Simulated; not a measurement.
**SnS (Pnma, No. 62): band gap by level of theory**

The reference, 1.08 eV (measured, temperature not stated, no zero-point or thermal correction, compiled measured gap; kind and temperature not stated; as tabulated in Kothakonda et al. (2022), arXiv:2208.02841), is not set against levels without spin–orbit coupling.

```csv
level (code),value (eV),cell (Å³/atom)
PBE,1.08,25.66
revPBE,1.20,27.43
PBE-D3(BJ),0.65,23.75
PBEsol-D3(BJ),0.30,22.16
rVV10,0.96,25.89
HSE06,1.34,25.30
PBE0,1.95,25.42
```

Computed values are for a static lattice. Levels without +SOC have no spin–orbit coupling; where heavier elements are present it shifts gaps, mostly down, and can invert bands.  PBE: the gap is read on the k mesh or supercell of the run alone and can be too large. PBE, revPBE, HSE06, PBE0: the cell comes from a level without a dispersion term, which matters for the spacing of layers, chains or molecules. PBE, revPBE, PBE-D3(BJ), PBEsol-D3(BJ), rVV10, HSE06, PBE0: the relaxation could not lower the start's symmetry, so the cell can be a saddle point above a distorted one. revPBE: the relaxed cell is the largest of these levels, and for a layered solid without a dispersion term the minimum can be shallow. Each level is taken at its own relaxed cell. Cutoffs and k meshes differ between the levels. The program's density-functional and Hartree–Fock values are scalar-relativistic unless marked +SOC, with PAW data made under PBE.

The program is a code for electronic structure.
